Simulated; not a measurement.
CuCl (zinc blende, F-43m) is relaxed with HSE06 in a plane-wave PAW code. What lattice parameters of the conventional cell result?

a = 5.448 Å.

Is it a metal or does it have a gap at this level?

A gap of 2.35 eV, direct.

Measured, for comparison: gap (eV) 3.39 [0 K or low temperature; 2 K; as given in arXiv:1206.3780] against 2.35; a (Å) 5.409 [0 K or low temperature; extrapolated to low temperature; as given in arXiv:1206.3780] against 5.448. The calculation is for a static lattice.

The cell was relaxed with HSE06 under the symmetry of its start. No spin polarisation was allowed. The hybrid was solved on a coarse mesh, the path and, where they were found, the r²SCAN edge points; its band edges are the extreme levels among these.

Potentials: the later of the program's two PAW sets.
